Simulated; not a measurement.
CuI (zinc blende): measured values beside static-lattice DFT from the program (plane waves, PAW), each functional on its own relaxed cell.

Basis and source of the measured values:
- a, V: temperature not stated; as given in arXiv:2305.18931
- B₀: temperature not stated; as given in Abhijith M. Gopakumar, M. K. Gupta, R. Mittal et al., Physical Chemistry Chemical Physics (2017), arXiv:1612.07068
- gap: temperature not stated; as given in arXiv:2211.14644
- ε∞: temperature not stated; square of the low-frequency refractive index; as given in Yuwei Li, Jifeng Sun, David J. Singh, Physical Review Materials (2018), arXiv:1803.04771
- ΔH_f: room temperature; 298 K; as given in Amanda Wang, Ryan Kingsbury, Matthew McDermott et al., Scientific Reports (2021), doi:10.1038/s41598-021-94550-5

```csv
quantity,measured,LDA
a (Å),6.053,5.861
V (Å³/atom),27.72,25.17
B₀ (GPa),36.6,56.7
gap (eV),3.12,1.23
ε∞,4.84,6.82
ΔH_f (eV/atom),-0.35,-0.11
```

Where the basis is not the static lattice, differences also hold thermal and zero-point effects, which the calculations leave out.

The cell was relaxed under the symmetry of its start. Named crystals with no word on spin ran without spin polarisation. Scalar-relativistic: spin–orbit coupling is off unless named, which matters more the heavier the elements.

Potentials: the earlier of the program's two PAW sets. The files were generated under PBE; for other functionals the program regenerates the frozen cores, and for LDA and PBEsol the local potential too.

The program is a plane-wave DFT code.

Formation energies count from the lowest solids of the elements computed at the same level, not from gases.
